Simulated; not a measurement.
# PF (triplet): B2PLYP, RPA-PBE over a scan of the distance F1–P2, 6-31G, part 2 of 2

Gaussian basis; 6-31G, all electrons in the functionals, frozen cores in the correlation of double hybrids and RPA. The steps go on from the part before.

## Step 15: RPA-PBE, 1.593 Å

File in.yaml:

```yaml
crystal:
  periodic: [false, false, false]
  atoms:
    - {symbol: F, position_ang: [0.000000, 0.000000, 0.000000]}
    - {symbol: P, position_ang: [0.000000, 0.000000, 1.593400]}
basis:
  gaussian: {orbitals: 6-31G}
magnetization: {spin_polarized: true, initial_magnetization: 2}
hamiltonian: {xc: {name: PBE}}
correlation: {method: rpa, electrons: outside_noble_gas}
```

The run is started by

```console
$ dft run in.yaml --threads 1 --pin off --events-out ev --progress --plain --max-ram 2393MiB
```

The log of the run:

```text
Functional definition: PBE
  name "PBE"
  cite "Perdew, Burke & Ernzerhof, Phys. Rev. Lett. 77, 3865 (1996) doi:10.1103/PhysRevLett.77.3865"
  parent pbe
  parameter kappa = 0.804
  parameter beta = 0.06672455060314922
  exchange = pbe_x(kappa = kappa, mu = beta*pi^2/3)
  correlation = pbe_c(beta = beta)
215 factors; integrals over basis functions are off by at most 1.9e-4 eV
mean field evaluation 1: about -11994.6231 eV, gradient 1.6e1 eV
mean field evaluation 2: about -11994.6214 eV, gradient 1.6e1 eV
mean field evaluation 4: about -11995.3217 eV, gradient 4.0e0 eV
mean field evaluation 8: about -11995.4139 eV, gradient 1.4e-2 eV
mean field -11995.41389289 eV, -440.8233297803 hartree, gradient 5.9e-6 eV, S^2 2.001662; 0 other end points of the search recorded, 0 dependent functions left out
6 core orbitals not correlated: weight in the atoms' cores, before any rotation towards them, 1.000 or more for the frozen orbitals, at most 0.000 for the correlated occupied ones
reference -11974.76439298 eV, -440.0644746552 hartree; 7, 5 occupied and 9, 11 virtual orbitals, 215 factors
Total energy: -11981.37501374 eV, -440.3074104871 hartree
```

Run time: 0.45 s. Hardware: 1 thread of Arm Neoverse V2, shared host.

From the report: ⟨S²⟩ of the determinant 2.002 (pure triplet: 2.00).

## Step 16: RPA-PBE, 1.762 Å

Edit in.yaml of step 15 so:

```diff
@@ -4,3 +4,3 @@
     - {symbol: F, position_ang: [0.000000, 0.000000, 0.000000]}
-    - {symbol: P, position_ang: [0.000000, 0.000000, 1.593400]}
+    - {symbol: P, position_ang: [0.000000, 0.000000, 1.762000]}
 basis:
```

Same command.

The log of the run (excerpt; [...] marks lines left out):

```text
Functional definition: PBE
  name "PBE"
  cite "Perdew, Burke & Ernzerhof, Phys. Rev. Lett. 77, 3865 (1996) doi:10.1103/PhysRevLett.77.3865"
  parent pbe
[...]
217 factors; integrals over basis functions are off by at most 2.2e-4 eV
[...]
mean field -11995.74240981 eV, -440.8354025541 hartree, gradient 9.0e-7 eV, S^2 2.001856; 0 other end points of the search recorded, 0 dependent functions left out
6 core orbitals not correlated: weight in the atoms' cores, before any rotation towards them, 1.000 or more for the frozen orbitals, at most 0.000 for the correlated occupied ones
reference -11974.79462745 eV, -440.0655857513 hartree; 7, 5 occupied and 9, 11 virtual orbitals, 217 factors
Total energy: -11981.77323516 eV, -440.3220448546 hartree
```

It took 0.48 s on 1 thread of Arm Neoverse V2, shared host.

From the report: ⟨S²⟩ of the determinant 2.002 (pure triplet: 2.00).

From 1.593 Å: -0.398 eV.

## Step 17: RPA-PBE, 1.897 Å

Edit in.yaml of step 16 so:

```diff
@@ -4,3 +4,3 @@
     - {symbol: F, position_ang: [0.000000, 0.000000, 0.000000]}
-    - {symbol: P, position_ang: [0.000000, 0.000000, 1.762000]}
+    - {symbol: P, position_ang: [0.000000, 0.000000, 1.897000]}
 basis:
```

The command is unchanged.

The log of the run (excerpt; [...] marks lines left out):

```text
Functional definition: PBE
  name "PBE"
  cite "Perdew, Burke & Ernzerhof, Phys. Rev. Lett. 77, 3865 (1996) doi:10.1103/PhysRevLett.77.3865"
  parent pbe
[...]
217 factors; integrals over basis functions are off by at most 2.2e-4 eV
[...]
mean field -11995.52737837 eV, -440.8275002947 hartree, gradient 1.3e-6 eV, S^2 2.002564; 2 other end points of the search recorded, 0 dependent functions left out
6 core orbitals not correlated: weight in the atoms' cores, before any rotation towards them, 1.000 or more for the frozen orbitals, at most 0.000 for the correlated occupied ones
reference -11974.35077734 eV, -440.0492745609 hartree; 7, 5 occupied and 9, 11 virtual orbitals, 217 factors
Total energy: -11981.61712980 eV, -440.3163080885 hartree
```

It took 0.81 s on 1 thread of Arm Neoverse V2, shared host.

From the report: ⟨S²⟩ of the determinant 2.003 (pure triplet: 2.00).

From 1.593 Å: -0.242 eV.

## Step 18: RPA-PBE, 2.203 Å

Edit in.yaml of step 17 so:

```diff
@@ -4,3 +4,3 @@
     - {symbol: F, position_ang: [0.000000, 0.000000, 0.000000]}
-    - {symbol: P, position_ang: [0.000000, 0.000000, 1.897000]}
+    - {symbol: P, position_ang: [0.000000, 0.000000, 2.203000]}
 basis:
```

Launched as before.

The log of the run (excerpt; [...] marks lines left out):

```text
Functional definition: PBE
  name "PBE"
  cite "Perdew, Burke & Ernzerhof, Phys. Rev. Lett. 77, 3865 (1996) doi:10.1103/PhysRevLett.77.3865"
  parent pbe
[...]
220 factors; integrals over basis functions are off by at most 1.8e-4 eV
[...]
mean field -11994.52049917 eV, -440.7904981664 hartree, gradient 1.2e-6 eV, S^2 2.012483; 0 other end points of the search recorded, 0 dependent functions left out
6 core orbitals not correlated: weight in the atoms' cores, before any rotation towards them, 1.000 or more for the frozen orbitals, at most 0.000 for the correlated occupied ones
reference -11972.94203710 eV, -439.9975043119 hartree; 7, 5 occupied and 9, 11 virtual orbitals, 220 factors
Total energy: -11980.77998686 eV, -440.2855436528 hartree
```

Run time: 0.54 s. Hardware: 1 thread of Arm Neoverse V2, shared host.

From the report: ⟨S²⟩ of the determinant 2.012 (pure triplet: 2.00).

From 1.593 Å: +0.595 eV.

## Step 19: RPA-PBE, 2.556 Å

Edit in.yaml of step 18 so:

```diff
@@ -4,3 +4,3 @@
     - {symbol: F, position_ang: [0.000000, 0.000000, 0.000000]}
-    - {symbol: P, position_ang: [0.000000, 0.000000, 2.203000]}
+    - {symbol: P, position_ang: [0.000000, 0.000000, 2.556000]}
 basis:
```

The command is unchanged.

The log of the run (excerpt; [...] marks lines left out):

```text
Functional definition: PBE
  name "PBE"
  cite "Perdew, Burke & Ernzerhof, Phys. Rev. Lett. 77, 3865 (1996) doi:10.1103/PhysRevLett.77.3865"
  parent pbe
[...]
220 factors; integrals over basis functions are off by at most 1.8e-4 eV
[...]
mean field -11993.38179038 eV, -440.7486513904 hartree, gradient 9.8e-6 eV, S^2 2.158909; 7 other end points of the search recorded, 0 dependent functions left out
6 core orbitals not correlated: weight in the atoms' cores, before any rotation towards them, 1.000 or more for the frozen orbitals, at most 0.000 for the correlated occupied ones
reference -11972.10426449 eV, -439.9667167361 hartree; 7, 5 occupied and 9, 11 virtual orbitals, 220 factors
Total energy: -11979.93746063 eV, -440.2545813849 hartree
```

Wall time 1.4 s (1 thread of Arm Neoverse V2, shared host).

From the report: ⟨S²⟩ of the determinant 2.159 (pure triplet: 2.00).

From 1.593 Å: +1.438 eV.

## Step 20: RPA-PBE, 2.968 Å

Edit in.yaml of step 19 so:

```diff
@@ -4,3 +4,3 @@
     - {symbol: F, position_ang: [0.000000, 0.000000, 0.000000]}
-    - {symbol: P, position_ang: [0.000000, 0.000000, 2.556000]}
+    - {symbol: P, position_ang: [0.000000, 0.000000, 2.968000]}
 basis:
```

Launched as before.

The log of the run (excerpt; [...] marks lines left out):

```text
Functional definition: PBE
  name "PBE"
  cite "Perdew, Burke & Ernzerhof, Phys. Rev. Lett. 77, 3865 (1996) doi:10.1103/PhysRevLett.77.3865"
  parent pbe
[...]
217 factors; integrals over basis functions are off by at most 3.2e-4 eV
[...]
mean field -11992.63069973 eV, -440.7210493179 hartree, gradient 1.3e-6 eV, S^2 2.538144; 12 other end points of the search recorded, 0 dependent functions left out
6 core orbitals not correlated: weight in the atoms' cores, before any rotation towards them, 1.000 or more for the frozen orbitals, at most 0.000 for the correlated occupied ones
reference -11972.69834525 eV, -439.9885488016 hartree; 7, 5 occupied and 9, 11 virtual orbitals, 217 factors
Total energy: -11979.54992830 eV, -440.2403398344 hartree
```

Wall time 3.4 s (1 thread of Arm Neoverse V2, shared host).

From the report: ⟨S²⟩ of the determinant 2.538 (pure triplet: 2.00). The determinant of RPA-PBE (⟨S²⟩ 2.54) is far from a pure spin state, so its energy mixes those of several spin states; that is harmless only where they are near-degenerate.

From 1.593 Å: +1.825 eV.

## Step 21: RPA-PBE, 3.589 Å

Edit in.yaml of step 20 so:

```diff
@@ -4,3 +4,3 @@
     - {symbol: F, position_ang: [0.000000, 0.000000, 0.000000]}
-    - {symbol: P, position_ang: [0.000000, 0.000000, 2.968000]}
+    - {symbol: P, position_ang: [0.000000, 0.000000, 3.589000]}
 basis:
```

The command is unchanged.

The log of the run (excerpt; [...] marks lines left out):

```text
Functional definition: PBE
  name "PBE"
  cite "Perdew, Burke & Ernzerhof, Phys. Rev. Lett. 77, 3865 (1996) doi:10.1103/PhysRevLett.77.3865"
  parent pbe
[...]
216 factors; integrals over basis functions are off by at most 2.0e-4 eV
[...]
mean field -11992.16884070 eV, -440.7040763116 hartree, gradient 3.0e-6 eV, S^2 2.760302; 10 other end points of the search recorded, 0 dependent functions left out
6 core orbitals not correlated: weight in the atoms' cores, before any rotation towards them, 1.000 or more for the frozen orbitals, at most 0.000 for the correlated occupied ones
reference -11972.89439765 eV, -439.9957535942 hartree; 7, 5 occupied and 9, 11 virtual orbitals, 216 factors
Total energy: -11979.38789187 eV, -440.2343851056 hartree
```

It took 4.6 s on 1 thread of Arm Neoverse V2, shared host.

From the report: ⟨S²⟩ of the determinant 2.760 (pure triplet: 2.00). The determinant of RPA-PBE (⟨S²⟩ 2.76) is far from a pure spin state, so its energy mixes those of several spin states; that is harmless only where they are near-degenerate.

From 1.593 Å: +1.987 eV.

## Step 22: RPA-PBE, 4.298 Å

Edit in.yaml of step 21 so:

```diff
@@ -4,3 +4,3 @@
     - {symbol: F, position_ang: [0.000000, 0.000000, 0.000000]}
-    - {symbol: P, position_ang: [0.000000, 0.000000, 3.589000]}
+    - {symbol: P, position_ang: [0.000000, 0.000000, 4.298000]}
 basis:
```

Launched as before.

The log of the run (excerpt; [...] marks lines left out):

```text
Functional definition: PBE
  name "PBE"
  cite "Perdew, Burke & Ernzerhof, Phys. Rev. Lett. 77, 3865 (1996) doi:10.1103/PhysRevLett.77.3865"
  parent pbe
[...]
215 factors; integrals over basis functions are off by at most 2.4e-4 eV
[...]
mean field -11991.97831968 eV, -440.6970747935 hartree, gradient 6.8e-9 eV, S^2 2.838411; 22 other end points of the search recorded, 0 dependent functions left out
6 core orbitals not correlated: weight in the atoms' cores, before any rotation towards them, 1.000 or more for the frozen orbitals, at most 0.000 for the correlated occupied ones
reference -11972.92910009 eV, -439.9970288853 hartree; 7, 5 occupied and 9, 11 virtual orbitals, 215 factors
Total energy: -11979.40469536 eV, -440.2350026225 hartree
```

It took 8.5 s on 1 thread of Arm Neoverse V2, shared host.

From the report: ⟨S²⟩ of the determinant 2.838 (pure triplet: 2.00). The determinant of RPA-PBE (⟨S²⟩ 2.84) is far from a pure spin state, so its energy mixes those of several spin states; that is harmless only where they are near-degenerate.

From 1.593 Å: +1.970 eV.

## Step 23: RPA-PBE, 5.374 Å

Edit in.yaml of step 22 so:

```diff
@@ -4,3 +4,3 @@
     - {symbol: F, position_ang: [0.000000, 0.000000, 0.000000]}
-    - {symbol: P, position_ang: [0.000000, 0.000000, 4.298000]}
+    - {symbol: P, position_ang: [0.000000, 0.000000, 5.374000]}
 basis:
```

Same command.

The log of the run (excerpt; [...] marks lines left out):

```text
Functional definition: PBE
  name "PBE"
  cite "Perdew, Burke & Ernzerhof, Phys. Rev. Lett. 77, 3865 (1996) doi:10.1103/PhysRevLett.77.3865"
  parent pbe
[...]
215 factors; integrals over basis functions are off by at most 1.8e-4 eV
[...]
mean field -11991.90028894 eV, -440.6942072166 hartree, gradient 6.3e-11 eV, S^2 2.871755; 18 other end points of the search recorded, 0 dependent functions left out
6 core orbitals not correlated: weight in the atoms' cores, before any rotation towards them, 1.000 or more for the frozen orbitals, at most 0.000 for the correlated occupied ones
reference -11972.94911656 eV, -439.9977644770 hartree; 7, 5 occupied and 9, 11 virtual orbitals, 215 factors
Total energy: -11979.60338939 eV, -440.2423044931 hartree
```

Run time: 13 s. Hardware: 1 thread of Arm Neoverse V2, shared host.

From the report: ⟨S²⟩ of the determinant 2.872 (pure triplet: 2.00). The determinant of RPA-PBE (⟨S²⟩ 2.87) is far from a pure spin state, so its energy mixes those of several spin states; that is harmless only where they are near-degenerate.

From 1.593 Å: +1.772 eV.

## Step 24: Against the wave-function levels

The yardstick is full CI for this spin, exact in this basis with these frozen cores. It comes from earlier runs at the same points. Energies in eV, counted from 1.593 Å; blanks weren't run or aren't comparable.

| level | 1.257 Å | 1.465 Å | 1.593 Å | 1.762 Å | 1.897 Å | 2.203 Å | 2.556 Å | 2.968 Å | 3.589 Å | 4.298 Å | 5.374 Å |
| --- | --- | --- | --- | --- | --- | --- | --- | --- | --- | --- | --- |
| FCI | 6.694 | 1.154 | 0.000 | -0.321 | -0.096 | 0.888 | 1.871 | 2.397 | 2.568 | 2.596 | 2.602 |
| B2PLYP | 6.515 | 1.101 | 0.000 | -0.272 | -0.015 | 1.211 | 2.303 | 2.797 | 3.026 | 3.075 | 3.082 |
| RPA-PBE | 6.799 | 1.202 | 0.000 | -0.398 | -0.242 | 0.595 | 1.438 | 1.825 | 1.987 | 1.970 | 1.772 |

Largest miss and mean time a point (FCI took 8.7 min a point; shared hosts):

| level | largest miss (eV) | where | time a point |
| --- | --- | --- | --- |
| B2PLYP | +0.480 | 5.374 Å | 2.5 s |
| RPA-PBE | -0.831 | 5.374 Å | 3.1 s |

## Step 25: Results

The summary covers parts 1 to 2.

```
             quantity                value
span of the FCI curve             7.015 eV
 largest miss, B2PLYP  +0.480 eV (5.374 Å)
largest miss, RPA-PBE  -0.831 eV (5.374 Å)
```

**Reading.** Of the functionals, B2PLYP keep the smallest largest miss at the points compared (at most 0.480 eV) and RPA-PBE strays most (0.831 eV, at 5.374 Å). B2PLYP, RPA-PBE clearly break the spin symmetry at some points (⟨S²⟩ up to 1.00 above the pure value), so energy there is bought with a mixed spin. Functionals and the yardstick converge differently with the basis, so part of each miss in 6-31G is the basis.
